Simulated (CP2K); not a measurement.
# C2H3Cl3 (1,1,1-trichloroethane), step by step

We compute a structure relaxation (MNDOD), then molecular dynamics (MNDOD) of C2H3Cl3 (1,1,1-trichloroethane). 

The calculation is run with CP2K 2026.2.

**Experimental background.**

NIST CCCBDB quotes, for the gas: dipole moment 1.78 D.

From CRC Handbook of Chemistry and Physics, for the gas at 298.15 K: heat of formation -34.5 kcal/mol.

How close the calculation comes is told below.

### 1 The molecule

C2H3Cl3: 8 atoms, total charge 0, spin state singlet. SMILES: `CC(Cl)(Cl)Cl`. The coordinates come from a GFN2-xTB relaxation. The run starts from this shape.

Bond lengths: C1–C2 1.509 Å, C2–Cl3 1.781 Å, C2–Cl4 1.781 Å, C2–Cl5 1.780 Å, C1–H6 1.088 Å, C1–H7 1.088 Å, C1–H8 1.088 Å. Some angles: C1–C2–Cl3 110.6°, C1–C2–Cl4 110.7°, C1–C2–Cl5 110.6°, Cl3–C2–Cl4 108.3°, Cl3–C2–Cl5 108.3°, Cl4–C2–Cl5 108.3°, C2–C1–H6 109.6°, C2–C1–H7 109.7°, C2–C1–H8 109.7°, H6–C1–H7 109.2°.

### 2 A geometry optimisation at MNDOD (run 1)

Input file molecule.inp:

```
&force_eval
   method QUICKSTEP
   &dft
      charge 0
      multiplicity 1
      &qs
         method MNDOD
         eps_default 1.0E-10
         &se
            &coulomb
               cutoff [angstrom] 50
               rc_range [angstrom] 0
            &end coulomb
            &exchange
               cutoff [angstrom] 50
               rc_range [angstrom] 0
            &end exchange
         &end se
      &end qs
      &poisson
         periodic NONE
         poisson_solver ANALYTIC
      &end poisson
      &scf
         scf_guess ATOMIC
         eps_scf 1.0E-06
         max_scf 80
         added_mos 2
         &diagonalization
            algorithm STANDARD
         &end diagonalization
         &mixing
            method DIRECT_P_MIXING
            alpha 0.4
         &end mixing
      &end scf
      &print
         &moments
            periodic F
            reference COM
            max_moment 1
         &end moments
         &mulliken OFF
         &end mulliken
         &hirshfeld OFF
         &end hirshfeld
      &end print
   &end dft
   &subsys
      &cell
         abc [angstrom] 11.2 11.5 11.5
         periodic NONE
      &end cell
      &coord
         UNIT bohr
         C     -0.3866002    -0.7714240     1.3602627
         C      0.2980287     0.5937519    -1.0474374
         Cl    -0.4318402     3.8692898    -0.8027935
         Cl    -1.4059751    -0.6756905    -3.6585098
         Cl     3.5867191     0.2919060    -1.6875443
         H     -2.4001978    -0.5695257     1.7206523
         H      0.0729812    -2.7667480     1.1812111
         H      0.6668655     0.0284404     2.9341967
      &end coord
      &topology
         &center_coordinates
         &end center_coordinates
      &end topology
   &end subsys
&end force_eval

&motion
   &geo_opt
      optimizer LBFGS
      max_iter 100
      max_force 4.5E-04
      rms_force 3.0E-04
   &end geo_opt
   &print
      &trajectory
         &each
            geo_opt 1
         &end each
      &end trajectory
      &forces ON
         &each
            geo_opt 1
         &end each
      &end forces
      &restart OFF
      &end restart
      &restart_history OFF
      &end restart_history
   &end print
&end motion

&global
   project molecule
   run_type GEO_OPT
   print_level LOW
&end global
```

Launch:

```bash
OMP_NUM_THREADS=1 cp2k.psmp molecule.inp > molecule.out
```

Standard output:

```text
CP2K| version string:                                       CP2K version 2026.2
[...]
 GLOBAL| Method name                                                        CP2K
[...]
 GLOBAL| Run type                                                        GEO_OPT
[...]
                             - Atoms:                                          8
[...]
                             - Spherical basis functions:                     38
[...]
 Number of electrons:                                                         32
[...]
     1 P_Mix/Diag. 0.40E+00    0.0     0.81883307       -35.2276434435 -3.52E+01
[...]
  *** SCF run converged in    18 steps ***
[...]
 ENERGY| Total FORCE_EVAL ( QS ) energy [hartree]            -40.180173227736375
[...]
 OPT| Step number                                                              1
[...]
 OPT| Total energy [hartree]                                      -40.1833038090
[...]
 OPT| Step number                                                              7
[...]
 OPT| Total energy [hartree]                                      -40.1844383348
[...]
 OPT| Step number                                                              8
[...]
 OPT| Total energy [hartree]                                      -40.1844386367
[...]
 ***                    GEOMETRY OPTIMIZATION COMPLETED                      ***
[...]
     8 DIIS/Diag.  0.22E-06    0.0     0.00000083       -40.1844386367 -2.15E-11
  *** SCF run converged in     8 steps ***
  Core-core repulsion energy [eV]:                           2283.45346274657231
  Core Hamiltonian energy [eV]:                             -1776.84070499722975
  Two-electron integral energy [eV]:                        -3200.17388510700493
  Electronic energy [eV]:                                   -3376.92764755073267
  Total energy [eV]:                                        -1093.47418480415990
  Atomic reference energy [eV]:                              1091.98599498978842
  Heat of formation [kcal/mol]:                               -34.31847511630431
[...]
 SE_DIPOLE| Moment [Debye]          0.47224034       0.94089244      -1.65936475
 SE_DIPOLE| Derivative [a.u.]       0.00000000       0.00000000       0.00000000
 ENERGY| Total FORCE_EVAL ( QS ) energy [hartree]            -40.184438636725154
[...]
```

Run time: 0.54 s. Hardware: 1 thread of Arm Neoverse V1, shared host.

Steps, from the record of the run:

```tsv
step	energy from the first frame kept (eV)	largest force (eV/Å)
1	0.0000	0.5360
2	-0.0105	0.2408
3	-0.0181	0.2345
4	-0.0280	0.5268
5	-0.0306	0.0619
6	-0.0309	0.0162
7	-0.0309	0.0293
8	-0.0309	0.0052
9	-0.0309	0.0052
```

After the run. Bond lengths: C1–C2 1.555 Å, C2–Cl3 1.791 Å, C2–Cl4 1.791 Å, C2–Cl5 1.791 Å, C1–H6 1.110 Å, C1–H7 1.110 Å, C1–H8 1.111 Å. Some angles: C1–C2–Cl3 111.3°, C1–C2–Cl4 111.3°, C1–C2–Cl5 111.3°, Cl3–C2–Cl4 107.6°, Cl3–C2–Cl5 107.6°, Cl4–C2–Cl5 107.6°, C2–C1–H6 111.0°, C2–C1–H7 111.0°, C2–C1–H8 111.0°, H6–C1–H7 107.9°.

### 3 A short trajectory at MNDOD (LANGEVIN dynamics) (run 2)

Input file qs.inp:

```
&GLOBAL
  PROJECT qs
  RUN_TYPE MD
  PRINT_LEVEL LOW
  SEED 9533
&END GLOBAL

&MOTION
  &MD
    ENSEMBLE LANGEVIN
    STEPS 80
    TIMESTEP 1
    TEMPERATURE 800
    &LANGEVIN
      GAMMA 0.01
    &END LANGEVIN
  &END MD
  &PRINT
    &TRAJECTORY
      &EACH
        MD 1
      &END EACH
    &END TRAJECTORY
    &FORCES ON
      &EACH
        MD 1
      &END EACH
    &END FORCES
    &RESTART OFF
    &END RESTART
    &RESTART_HISTORY OFF
    &END RESTART_HISTORY
  &END PRINT
&END MOTION

&FORCE_EVAL
  METHOD QUICKSTEP
  &DFT
    &QS
      METHOD MNDOD
      EPS_DEFAULT 1.0E-10
      &SE
        &COULOMB
          CUTOFF [angstrom] 50
          RC_RANGE [angstrom] 0
        &END COULOMB
        &EXCHANGE
          CUTOFF [angstrom] 50
          RC_RANGE [angstrom] 0
        &END EXCHANGE
      &END SE
    &END QS
    &POISSON
      PERIODIC NONE
      POISSON_SOLVER ANALYTIC
    &END POISSON
    &SCF
      SCF_GUESS ATOMIC
      EPS_SCF 1.0E-06
      MAX_SCF 80
      ADDED_MOS 2
      &DIAGONALIZATION
        ALGORITHM STANDARD
      &END DIAGONALIZATION
      &MIXING
        METHOD DIRECT_P_MIXING
        ALPHA 0.4
      &END MIXING
    &END SCF
    &PRINT
      &MOMENTS
        PERIODIC F
        REFERENCE COM
        MAX_MOMENT 1
      &END MOMENTS
      &MULLIKEN OFF
      &END MULLIKEN
      &HIRSHFELD OFF
      &END HIRSHFELD
    &END PRINT
  &END DFT
  &SUBSYS
    &CELL
      ABC 11.2 11.6 11.6
      PERIODIC NONE
    &END CELL
    &COORD
      UNIT bohr
      C      9.5933270     9.5260527    12.6189656
      C     10.2995592    10.9326892    10.1377967
      Cl     9.5770772    14.2332471    10.3491739
      Cl     8.6022582     9.6800994     7.4900958
      Cl    13.6047431    10.6487088     9.4629491
      H      7.5429628     9.7046961    13.0287867
      H     10.0463208     7.4817035    12.4813595
      H     10.6473784    10.3100377    14.2555648
    &END COORD
    &TOPOLOGY
      &CENTER_COORDINATES
      &END CENTER_COORDINATES
    &END TOPOLOGY
  &END SUBSYS
&END FORCE_EVAL
```

Launch:

```bash
OMP_NUM_THREADS=1 cp2k.psmp -i qs.inp -o qs.out
```

Standard output:

```text
CP2K| version string:                                       CP2K version 2026.2
[...]
 GLOBAL| Method name                                                        CP2K
[...]
 GLOBAL| Run type                                                             MD
[...]
                             - Atoms:                                          8
[...]
                             - Spherical basis functions:                     38
[...]
 Number of electrons:                                                         32
[...]
     1 P_Mix/Diag. 0.40E+00    0.0     0.81968056       -35.3182716094 -3.53E+01
[...]
  *** SCF run converged in    18 steps ***
[...]
 ENERGY| Total FORCE_EVAL ( QS ) energy [hartree]            -40.184438636676504
[...]
 MD| Step number                                                               1
[...]
    10 DIIS/Diag.  0.14E-06    0.0     0.00000050       -40.1651868485 -6.62E-12
  *** SCF run converged in    10 steps ***
  Core-core repulsion energy [eV]:                           2291.55500268359992
  Core Hamiltonian energy [eV]:                             -1777.21327289972487
  Two-electron integral energy [eV]:                        -3214.58409357837763
  Electronic energy [eV]:                                   -3384.50531968891346
  Total energy [eV]:                                        -1092.95031700531354
  Atomic reference energy [eV]:                              1091.98599498978842
  Heat of formation [kcal/mol]:                               -22.23779572626725
[...]
 SE_DIPOLE| Moment [Debye]          0.99162924       0.69595045      -1.37575901
 SE_DIPOLE| Derivative [a.u.]       0.00000296       0.00001555      -0.00003918
 ENERGY| Total FORCE_EVAL ( QS ) energy [hartree]            -40.165186848518204
[...]
 MD| Temperature [K]                             930.948703           638.274894
[...]
```

Run time: 2.3 s. Hardware: 1 thread of Arm Neoverse V1, shared host.

The path in brief:

```tsv
step	potential energy change (eV)	largest force (eV/Å)	temperature (K)
0	0.0000	0.0052	800
4	0.1711	2.4920	452
8	0.3419	3.4490	280
12	0.2716	2.6695	372
16	0.2891	2.7746	425
20	0.3358	3.2701	368
24	0.1933	1.7668	521
28	0.2360	2.0509	624
32	0.4306	4.1891	474
36	0.2943	3.2928	544
40	0.1719	1.7422	769
44	0.2603	3.0379	940
48	0.3639	4.1653	815
52	0.2908	1.9727	886
56	0.3525	3.9107	673
60	0.4415	3.4782	546
64	0.4491	2.9334	765
68	0.4477	1.9698	808
72	0.5311	3.0361	961
76	0.7982	4.7591	619
80	0.5239	2.2168	931
```

### 4 Summary of results

| quantity | value |
| --- | --- |
| run 1, MNDOD: total energy at the end | -40.18444 Eh |
| run 1, MNDOD: dipole moment | 1.97 D |
| run 1, MNDOD: heat of formation | -34.3 kcal/mol |
| run 2, MNDOD: potential energy of the last frame | -40.16519 Eh |

**Reading.** The optimisation (run 1, MNDOD) took 8 steps. At MNDOD: The measured dipole moment is 1.78 D (NIST CCCBDB); the computed value is 0.19 D (10 %) too high. At MNDOD: The measured heat of formation at 298 K is -34.5 kcal/mol (CRC Handbook of Chemistry and Physics); the method is off by +0.2 kcal/mol. 
